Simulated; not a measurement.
# AlNaH (doublet): correlated methods under varied settings at distance Al1–H3 = 1.981 Å

Aim: run AlNaH (doublet) at one geometry under a spread of methods and options, and see what each costs and gives.

Computed with an electronic-structure code, Gaussian basis. Level: the settings change from run to run.

35 further runs of the same task are left out: 22 for a known fault of the program, 10 that didn't finish, 3 set aside as unsound or not needed.

### 1 The system

The geometry derives from a PBE0/def2-TZVP stationary point (not a proven minimum). One bond is set to the value named and the two fragments are kept rigid.

3 atoms, charge 0, spin multiplicity 2.

Atoms are counted from 1 here; the program's logs count them from 0.

No contacts short enough for the rule that draws bonds.

### 2 MRCISD+Q(relaxed)(3,4)/cc-pVDZ

Input file in.yaml:

```yaml
crystal:
  periodic: [false, false, false]
  atoms:
    - {symbol: Al, position_ang: [0.000000, -0.102832, 1.316847]}
    - {symbol: Na, position_ang: [0.000000, 0.055225, -1.654685]}
    - {symbol: H, position_ang: [0.000000, 1.493080, 2.490486]}
basis:
  gaussian: {orbitals: cc-pVDZ, point_charges: [{charge: 0.50, position_ang: [3.535, -0.391, 0.407]}]}
magnetization: {spin_polarized: false, initial_magnetization: 1}
correlation: {method: fic_mrcisd_q_relaxed, electrons: outside_noble_gas, active_space: {window: {electrons: 3, orbitals: 4}}}
scf: {lower_state_search: full}
```

The run is started by

```console
$ dft run in.yaml --threads 1 --pin off --events-out ev --progress --plain --max-ram 2393MiB
```

Standard output (excerpt; [...] marks lines left out):

```text
Functional definition: HF
  name "HF"
  cite "Fock, Z. Phys. 61, 126 (1930) doi:10.1007/BF01340294"
  parent pbe
[...]
391 factors; integrals over basis functions are off by at most 1.2e-3 eV
[...]
mean field -11001.43492866 eV, -404.2952765877 hartree, gradient 2.9e-6 eV, S^2 0.750000; 9 other end points of the search recorded, 0 dependent functions left out
reference -11001.43492866 eV, -404.2952765877 hartree; 13, 12 occupied and 28, 29 virtual orbitals, 391 factors
state -11002.12603247 eV, -404.3206741843 hartree
contracted CI cycle   1: correlation 0.00000000 eV, 0.0000000000 hartree, residual 7.52e0 eV
contracted CI cycle   2: correlation -1.47235135 eV, -0.0541079143 hartree, residual 1.75e0 eV
contracted CI cycle   3: correlation -1.58245520 eV, -0.0581541559 hartree, residual 8.40e-1 eV
contracted CI cycle   4: correlation -1.61039130 eV, -0.0591807888 hartree, residual 4.01e-1 eV
contracted CI cycle   5: correlation -1.61748201 eV, -0.0594413674 hartree, residual 1.94e-1 eV
contracted CI cycle   6: correlation -1.61896503 eV, -0.0594958674 hartree, residual 7.82e-2 eV
contracted CI cycle   7: correlation -1.61924339 eV, -0.0595060969 hartree, residual 4.32e-2 eV
contracted CI cycle   8: correlation -1.61932897 eV, -0.0595092420 hartree, residual 2.24e-2 eV
contracted CI cycle   9: correlation -1.61935371 eV, -0.0595101512 hartree, residual 1.23e-2 eV
contracted CI cycle  10: correlation -1.61935986 eV, -0.0595103772 hartree, residual 5.60e-3 eV
[...]
contracted CI cycle   1: correlation 0.00000000 eV, 0.0000000000 hartree, residual 6.81e0 eV
contracted CI cycle   2: correlation -1.55408920 eV, -0.0571117249 hartree, residual 1.69e0 eV
contracted CI cycle   3: correlation -1.65406563 eV, -0.0607857908 hartree, residual 7.33e-1 eV
contracted CI cycle   4: correlation -1.67132658 eV, -0.0614201191 hartree, residual 3.68e-1 eV
contracted CI cycle   5: correlation -1.67541173 eV, -0.0615702455 hartree, residual 1.62e-1 eV
contracted CI cycle   6: correlation -1.67632248 eV, -0.0616037148 hartree, residual 7.26e-2 eV
contracted CI cycle   7: correlation -1.67653512 eV, -0.0616115292 hartree, residual 3.50e-2 eV
contracted CI cycle   8: correlation -1.67658330 eV, -0.0616132998 hartree, residual 1.68e-2 eV
contracted CI cycle   9: correlation -1.67659550 eV, -0.0616137482 hartree, residual 9.54e-3 eV
contracted CI cycle  10: correlation -1.67659903 eV, -0.0616138778 hartree, residual 6.29e-3 eV
contracted CI cycle  11: correlation -1.67660039 eV, -0.0616139281 hartree, residual 3.76e-3 eV
contracted CI cycle  12: correlation -1.67660097 eV, -0.0616139491 hartree, residual 2.16e-3 eV
contracted CI cycle  13: correlation -1.67660119 eV, -0.0616139573 hartree, residual 1.53e-3 eV
contracted CI cycle  14: correlation -1.67660130 eV, -0.0616139613 hartree, residual 1.06e-3 eV
state -11002.07970422 eV, -404.3189716526 hartree; corrected -11003.89864441 eV, -404.3858164718 hartree
state -11002.07970422 eV, -404.3189716526 hartree; corrected -11003.89864441 eV, -404.3858164718 hartree
WARN: the results are in doubt because another end's mean lies 0.046 eV lower, and its corrected mean 0.036 eV higher
Total energy: -11003.89864441 eV, -404.3858164718 hartree
In doubt: another end's mean lies 0.046 eV lower, and its corrected mean 0.036 eV higher
```

It took 2 s on 1 thread of AMD EPYC 7B13, shared host.

From the report: 24 determinants; active occupations 1.95, 1.00, 0.04, 0.01. Mind the lines of doubt at the end of the log.

### 3 NEVPT2(3,8)/def2-SVP

Input file in.yaml:

```yaml
crystal:
  periodic: [false, false, false]
  atoms:
    - {symbol: Al, position_ang: [0.000000, -0.102832, 1.316847]}
    - {symbol: Na, position_ang: [0.000000, 0.055225, -1.654685]}
    - {symbol: H, position_ang: [0.000000, 1.493080, 2.490486]}
basis:
  gaussian: {orbitals: def2-SVP}
magnetization: {spin_polarized: false, initial_magnetization: 1}
correlation: {method: sc_nevpt2, electrons: outside_noble_gas, active_space: {window: {electrons: 3, orbitals: 8}}}
```

The command is unchanged.

Standard output (excerpt; [...] marks lines left out):

```text
Functional definition: HF
  name "HF"
  cite "Fock, Z. Phys. 61, 126 (1930) doi:10.1007/BF01340294"
  parent pbe
[...]
344 factors; integrals over basis functions are off by at most 1.5e-3 eV
[...]
mean field -10997.46689665 eV, -404.1494541011 hartree, gradient 2.4e-6 eV, S^2 0.750000; 11 other end points of the search recorded, 0 dependent functions left out
reference -10997.46689665 eV, -404.1494541011 hartree; 13, 12 occupied and 25, 26 virtual orbitals, 344 factors
state -10998.50871382 eV, -404.1877401759 hartree
state -10998.50871382 eV, -404.1877401759 hartree; corrected -10999.33618919 eV, -404.2181493349 hartree
state -10998.32128785 eV, -404.1808523987 hartree
state -10998.32128785 eV, -404.1808523987 hartree; corrected -10999.14016012 eV, -404.2109453995 hartree
state -10998.50871382 eV, -404.1877401759 hartree; corrected -10999.33618919 eV, -404.2181493349 hartree
Total energy: -10999.33618919 eV, -404.2181493349 hartree
```

Wall time 3.6 s (1 thread of AMD EPYC 7B13, shared host).

From the report: 120 determinants; active occupations 1.90, 0.99, 0.05, 0.03, 0.01, 0.01, 0.01, 0.00.

### 4 BCCD(T) on UHF/STO-3G

Input file in.yaml:

```yaml
crystal:
  periodic: [false, false, false]
  atoms:
    - {symbol: Al, position_ang: [0.000000, -0.102832, 1.316847]}
    - {symbol: Na, position_ang: [0.000000, 0.055225, -1.654685]}
    - {symbol: H, position_ang: [0.000000, 1.493080, 2.490486]}
basis:
  gaussian: {orbitals: STO-3G}
magnetization: {spin_polarized: true, initial_magnetization: 1}
correlation: {method: bccd_t, electrons: outside_noble_gas}
```

The command is unchanged.

Standard output (excerpt; [...] marks lines left out):

```text
Functional definition: HF
  name "HF"
  cite "Fock, Z. Phys. 61, 126 (1930) doi:10.1007/BF01340294"
  parent pbe
[...]
187 factors; integrals over basis functions are off by at most 1.1e-4 eV
[...]
mean field -10862.06032192 eV, -399.1733542616 hartree, gradient 2.5e-6 eV, S^2 0.788591; 2 other end points of the search recorded, 0 dependent functions left out
determinant -10862.06032192 eV, -399.1733542616 hartree, with singles and doubles -10863.29247704 eV, -399.2186351273 hartree
determinant -10860.45654802 eV, -399.1144166580 hartree, with singles and doubles -10861.51899119 eV, -399.1534607242 hartree
determinant -10858.88831909 eV, -399.0567853077 hartree, with singles and doubles -10860.46822400 eV, -399.1148457422 hartree
10 core orbitals not correlated: weight in the atoms' cores, before any rotation towards them, 1.000 or more for the frozen orbitals, at most 0.000 for the correlated occupied ones
reference -10862.06032192 eV, -399.1733542616 hartree; 3, 2 occupied and 6, 7 virtual orbitals, 187 factors
second order -0.74724806 eV of doubles, -0.00000000 eV of singles
cycle   1  -1.23980863 eV  change   -7.7e-3 eV  update   6.7e-3
[...]
cycle  11  -1.23519668 eV  change    1.4e-6 eV  update   2.8e-6
perturbative correction -0.01359327 eV, -0.0004995434 hartree
Total energy: -10863.30911187 eV, -399.2192464459 hartree
```

Wall time 0.36 s (1 thread of AMD EPYC 7B13, shared host).

From the report: ⟨S²⟩ of the determinant 0.789 (pure doublet: 0.75); correlation -1.2488 eV; largest double amplitude 0.12.

### 5 CASSCF(5,3)/6-31G*

Input file in.yaml:

```yaml
crystal:
  periodic: [false, false, false]
  atoms:
    - {symbol: Al, position_ang: [0.000000, -0.102832, 1.316847]}
    - {symbol: Na, position_ang: [0.000000, 0.055225, -1.654685]}
    - {symbol: H, position_ang: [0.000000, 1.493080, 2.490486]}
basis:
  gaussian: {orbitals: "6-31G*"}
magnetization: {spin_polarized: false, initial_magnetization: 1}
correlation: {active_space: {window: {electrons: 5, orbitals: 3}}}
```

The command is unchanged.

Standard output:

```text
Functional definition: HF
  name "HF"
  cite "Fock, Z. Phys. 61, 126 (1930) doi:10.1007/BF01340294"
  parent pbe
  exchange = exact_x
  correlation = 0
356 factors; integrals over basis functions are off by at most 8.5e-4 eV
mean field evaluation 1: about -11000.0865 eV, gradient 6.8e0 eV
mean field evaluation 2: about -11000.0934 eV, gradient 6.9e0 eV
mean field evaluation 4: about -11000.5752 eV, gradient 6.1e-1 eV
mean field evaluation 8: about -11000.5832 eV, gradient 1.8e-1 eV
mean field evaluation 16: about -11000.5873 eV, gradient 1.8e-6 eV
mean field evaluation 32: about -11000.2719 eV, gradient 7.6e-1 eV
mean field evaluation 64: about -10999.9434 eV, gradient 6.4e-4 eV
mean field -11000.58732206 eV, -404.2641276200 hartree, gradient 1.8e-6 eV, S^2 0.750000; 8 other end points of the search recorded, 0 dependent functions left out
reference -11000.58732206 eV, -404.2641276200 hartree; 13, 12 occupied and 27, 28 virtual orbitals, 356 factors
state -11000.58732206 eV, -404.2641276200 hartree
Total energy: -11000.58732206 eV, -404.2641276200 hartree
```

Wall time 1.3 s (1 thread of AMD EPYC 7B13, shared host).

From the report: 3 determinants; active occupations 2.00, 2.00, 1.00. With so small a space the active step adds no correlation: the energy is the mean field's.

### 6 CASSCF(3,4)/def2-mTZVP

Edit in.yaml of step 5 so:

```diff
@@ -7,4 +7,7 @@
 basis:
-  gaussian: {orbitals: "6-31G*"}
+  gaussian: {orbitals: def2-mTZVP}
 magnetization: {spin_polarized: false, initial_magnetization: 1}
-correlation: {active_space: {window: {electrons: 5, orbitals: 3}}}
+correlation: {active_space: {window: {electrons: 3, orbitals: 4}}}
+accuracy: high
+scf: {lower_state_search: full}
+output: {forces: true}
```

The command is unchanged.

Standard output (excerpt; [...] marks lines left out):

```text
Functional definition: HF
  name "HF"
  cite "Fock, Z. Phys. 61, 126 (1930) doi:10.1007/BF01340294"
  parent pbe
[...]
678 factors; integrals over basis functions are off by at most 9.5e-9 eV
[...]
mean field -11001.21983115 eV, -404.2873719002 hartree, gradient 3.5e-8 eV, S^2 0.750000; 14 other end points of the search recorded, 0 dependent functions left out
reference -11001.21983115 eV, -404.2873719002 hartree; 13, 12 occupied and 26, 27 virtual orbitals, 678 factors
state -11001.83248336 eV, -404.3098864537 hartree
the orbitals are reached from a further start. From the first start the search ends at -11001.80977016 eV, -404.3090517588 hartree
[...]
Total energy: -11001.83248336 eV, -404.3098864537 hartree
Atom 0 at     0.000000    -0.102832     1.316847 Å, force     0.000000     1.600468     1.679994 eV/Å
Atom 1 at     0.000000     0.055225    -1.654685 Å, force    -0.000000     0.047237    -0.422119 eV/Å
Atom 2 at     0.000000     1.493080     2.490486 Å, force     0.000000    -1.647705    -1.257875 eV/Å
Dipole moment:    -0.000000    -0.515746    -0.865158 e Å
```

Wall time 3 s (1 thread of AMD EPYC 7B13, shared host).

From the report: 24 determinants; active occupations 1.92, 1.00, 0.04, 0.04.

### 7 CCSD/def2-SVP

Input file in.yaml:

```yaml
crystal:
  periodic: [false, false, false]
  atoms:
    - {symbol: Al, position_ang: [0.000000, -0.102832, 1.316847]}
    - {symbol: Na, position_ang: [0.000000, 0.055225, -1.654685]}
    - {symbol: H, position_ang: [0.000000, 1.493080, 2.490486]}
basis:
  gaussian: {orbitals: def2-SVP}
magnetization: {spin_polarized: false, initial_magnetization: 1}
hamiltonian: {xc: {name: r2SCAN}, pseudopotentials: {relativity: none}}
correlation: {method: ccsd, electrons: outside_noble_gas}
```

Launched as before.

Standard output (excerpt; [...] marks lines left out):

```text
Functional definition: r2SCAN
  name "r2SCAN"
  cite "Furness, Kaplan, Ning, Perdew & Sun, J. Phys. Chem. Lett. 11, 8208 (2020) doi:10.1021/acs.jpclett.0c02405"
  cite "Furness, Kaplan, Ning, Perdew & Sun, J. Phys. Chem. Lett. 11, 9248 (2020) doi:10.1021/acs.jpclett.0c03077"
  parent r2scan
[...]
344 factors; integrals over basis functions are off by at most 1.5e-3 eV
[...]
mean field -11022.02271540 eV, -405.0518637957 hartree, gradient 6.8e-6 eV, S^2 0.750000; 7 other end points of the search recorded, 0 dependent functions left out
[...]
10 core orbitals not correlated: weight in the atoms' cores, before any rotation towards them, 1.000 or more for the frozen orbitals, at most 0.000 for the correlated occupied ones
reference -10997.30784886 eV, -404.1436092027 hartree; 3, 2 occupied and 25, 26 virtual orbitals, 344 factors
second order -1.63871542 eV of doubles, -0.12599837 eV of singles
cycle   1  -2.10241784 eV  change   -3.4e-1 eV  update   6.5e-2
[...]
cycle  13  -2.28292479 eV  change   -4.6e-6 eV  update   4.9e-6
Total energy: -10999.59077365 eV, -404.2275051413 hartree
```

Wall time 7.5 s (1 thread of AMD EPYC 7B13, shared host).

From the report: correlation -2.2829 eV; T1 0.032; largest double amplitude 0.06. The orbitals are Kohn-Sham ones, so correlation energy and T1 don't compare with those on Hartree-Fock orbitals.

### 8 CCSD/def2-mTZVP

Input file in.yaml:

```yaml
crystal:
  periodic: [false, false, false]
  atoms:
    - {symbol: Al, position_ang: [0.000000, -0.102832, 1.316847]}
    - {symbol: Na, position_ang: [0.000000, 0.055225, -1.654685]}
    - {symbol: H, position_ang: [0.000000, 1.493080, 2.490486]}
basis:
  gaussian: {orbitals: def2-mTZVP}
magnetization: {spin_polarized: true, initial_magnetization: 1}
hamiltonian: {xc: {name: B3LYP}}
correlation: {method: ccsd, electrons: all, diis_vectors: 1}
accuracy: high
```

Same command.

Standard output (excerpt; [...] marks lines left out):

```text
Functional definition: B3LYP
  name "B3LYP"
  cite "Stephens, Devlin, Chabalowski & Frisch, J. Phys. Chem. 98, 11623 (1994) doi:10.1021/j100096a001"
  cite "Becke, Phys. Rev. A 38, 3098 (1988) doi:10.1103/PhysRevA.38.3098"
  cite "Lee, Yang & Parr, Phys. Rev. B 37, 785 (1988) doi:10.1103/PhysRevB.37.785"
  cite "Vosko, Wilk & Nusair, Can. J. Phys. 58, 1200 (1980) doi:10.1139/p80-159"
[...]
678 factors; integrals over basis functions are off by at most 9.5e-9 eV
[...]
mean field -11028.56012764 eV, -405.2921092641 hartree, gradient 1.3e-8 eV, S^2 0.756304; 5 other end points of the search recorded, 0 dependent functions left out
reference -11001.03073591 eV, -404.2804227784 hartree; 13, 12 occupied and 26, 27 virtual orbitals, 678 factors
second order -5.42832358 eV of doubles, -0.22706609 eV of singles
cycle   1  -5.84820390 eV  change   -2.0e-1 eV  update   6.9e-2
[...]
cycle  50  -6.08862337 eV  change  -8.3e-10 eV  update   1.2e-9
Total energy: -11007.11935929 eV, -404.5041755604 hartree
```

It took 13 s on 1 thread of AMD EPYC 7B13, shared host.

From the report: ⟨S²⟩ of the determinant 0.756 (pure doublet: 0.75); correlation -6.0886 eV; T1 0.012; largest double amplitude 0.06. The orbitals are Kohn-Sham ones, so correlation energy and T1 don't compare with those on Hartree-Fock orbitals.

### 9 CCSD on UHF/cc-pVDZ

Edit in.yaml of step 8 so:

```diff
@@ -7,6 +7,4 @@
 basis:
-  gaussian: {orbitals: def2-mTZVP}
+  gaussian: {orbitals: cc-pVDZ}
 magnetization: {spin_polarized: true, initial_magnetization: 1}
-hamiltonian: {xc: {name: B3LYP}}
-correlation: {method: ccsd, electrons: all, diis_vectors: 1}
-accuracy: high
+correlation: {method: ccsd, electrons: all}
```

The command is unchanged.

Standard output (excerpt; [...] marks lines left out):

```text
Functional definition: HF
  name "HF"
  cite "Fock, Z. Phys. 61, 126 (1930) doi:10.1007/BF01340294"
  parent pbe
[...]
391 factors; integrals over basis functions are off by at most 1.2e-3 eV
[...]
mean field -11001.47950232 eV, -404.2969146397 hartree, gradient 2.6e-6 eV, S^2 0.812750; 13 other end points of the search recorded, 0 dependent functions left out
determinant -11001.47950232 eV, -404.2969146397 hartree, with singles and doubles -11003.82252642 eV, -404.3830191870 hartree
determinant -11000.80754669 eV, -404.2722207255 hartree, with singles and doubles -11003.19282066 eV, -404.3598779273 hartree
determinant -11000.18255732 eV, -404.2492527900 hartree, with singles and doubles -11002.52582262 eV, -404.3353662014 hartree
determinant -10999.44134954 eV, -404.2220139064 hartree, with singles and doubles -11001.50506584 eV, -404.2978540816 hartree
determinant -10999.26192938 eV, -404.2154203373 hartree, with singles and doubles -11001.69669387 eV, -404.3048962819 hartree
determinant -10999.21203358 eV, -404.2135867003 hartree, with singles and doubles -11001.49931962 eV, -404.2976429121 hartree
determinant -10998.77949624 eV, -404.1976912464 hartree, with singles and doubles -11001.12002836 eV, -404.2837042152 hartree
reference -11001.47950232 eV, -404.2969146397 hartree; 13, 12 occupied and 28, 29 virtual orbitals, 391 factors
second order -1.69374851 eV of doubles, -0.00000000 eV of singles
cycle   1  -2.34258058 eV  change    4.4e-4 eV  update   1.6e-3
[...]
cycle   9  -2.34272966 eV  change    1.2e-5 eV  update   8.8e-6
Total energy: -11003.82223198 eV, -404.3830083668 hartree
```

It took 6 s on 1 thread of AMD EPYC 7B13, shared host.

From the report: ⟨S²⟩ of the determinant 0.813 (pure doublet: 0.75); correlation -2.3427 eV; T1 0.016; largest double amplitude 0.04.

### 10 CCSDT(Q) on ROHF/cc-pVDZ

Edit in.yaml of step 9 so:

```diff
@@ -8,3 +8,4 @@
   gaussian: {orbitals: cc-pVDZ}
-magnetization: {spin_polarized: true, initial_magnetization: 1}
-correlation: {method: ccsd, electrons: all}
+magnetization: {spin_polarized: false, initial_magnetization: 1}
+correlation: {method: ccsdt_q, electrons: outside_noble_gas}
+accuracy: high
```

Same command.

Standard output (excerpt; [...] marks lines left out):

```text
Functional definition: HF
  name "HF"
  cite "Fock, Z. Phys. 61, 126 (1930) doi:10.1007/BF01340294"
  parent pbe
[...]
836 factors; integrals over basis functions are off by at most 3.4e-9 eV
[...]
mean field -11001.34735590 eV, -404.2920583482 hartree, gradient 2.7e-8 eV, S^2 0.750000; 14 other end points of the search recorded, 0 dependent functions left out
[...]
determinant -11001.34735590 eV, -404.2920583482 hartree, with singles and doubles -11003.65885676 eV, -404.3770044382 hartree
determinant -11000.71706699 eV, -404.2688956581 hartree, with singles and doubles -11003.05156970 eV, -404.3546870501 hartree
determinant -11000.07642337 eV, -404.2453524392 hartree, with singles and doubles -11002.36636568 eV, -404.3295062671 hartree
determinant -10999.16404605 eV, -404.2118231913 hartree, with singles and doubles -11001.38665065 eV, -404.2935024036 hartree
determinant -10998.74924096 eV, -404.1965793853 hartree, with singles and doubles -11001.03588514 eV, -404.2806120091 hartree
determinant -10998.64649167 eV, -404.1928034184 hartree, with singles and doubles -11001.34877953 eV, -404.2921106657 hartree
determinant -10998.36892628 eV, -404.1826030785 hartree, with singles and doubles -11000.54282757 eV, -404.2624924774 hartree
10 core orbitals not correlated: weight in the atoms' cores, before any rotation towards them, 1.000 or more for the frozen orbitals, at most 0.000 for the correlated occupied ones
reference -11001.34735590 eV, -404.2920583482 hartree; 3, 2 occupied and 28, 29 virtual orbitals, 836 factors
second order -1.64146677 eV of doubles, -0.04743958 eV of singles
cycle   1  -2.09511750 eV  change   -4.0e-1 eV  update   7.6e-2
[...]
cycle  35  -2.39604830 eV  change  -8.0e-11 eV  update  3.7e-10
perturbative correction -0.00194487 eV, -0.0000714727 hartree
Total energy: -11003.74534907 eV, -404.3801829717 hartree
```

Run time: 9 s. Hardware: 1 thread of AMD EPYC 7B13, shared host.

From the report: correlation -2.3980 eV; T1 0.031; largest double amplitude 0.05.

### 11 All runs side by side

Where basis and cores are those of an earlier FCI/cc-pVDZ run (-11003.7460 eV), and the state is the same kind, the miss against it is given. † marks a result that the program doubts.

```
                                                   level         correlated  functions  energy (eV)  from FCI (meV)    time
MRCISD+Q(relaxed)(3,4)/cc-pVDZ (beside a point charge) †  outside noble gas         41  -11003.8986                     2 s
                                    NEVPT2(3,8)/def2-SVP  outside noble gas         38  -10999.3362                   3.6 s
                                   BCCD(T) on UHF/STO-3G  outside noble gas         19  -10863.3091                  0.36 s
                                      CASSCF(5,3)/6-31G*                            40  -11000.5873                   1.3 s
                                  CASSCF(3,4)/def2-mTZVP                            39  -11001.8325                     3 s
                      CCSD/def2-SVP (on r2SCAN orbitals)  outside noble gas         38  -10999.5908                   7.5 s
                     CCSD/def2-mTZVP (on B3LYP orbitals)                all         39  -11007.1194                    13 s
                                     CCSD on UHF/cc-pVDZ                all         41  -11003.8222                     6 s
                                CCSDT(Q) on ROHF/cc-pVDZ  outside noble gas         41  -11003.7453             0.6     9 s
```

### 12 Results

| quantity | value |
| --- | --- |
| runs | 9 |
| quickest | BCCD(T) on UHF/STO-3G, 0.36 s |
| slowest | CCSD/def2-mTZVP (on B3LYP orbitals), 13 s |

In words: Total energies in different bases, with other cores or another treatment of relativity can't be set against each other. CCSD/def2-mTZVP (on B3LYP orbitals) took 35 times as long as BCCD(T) on UHF/STO-3G; the jobs differ in more than the method.
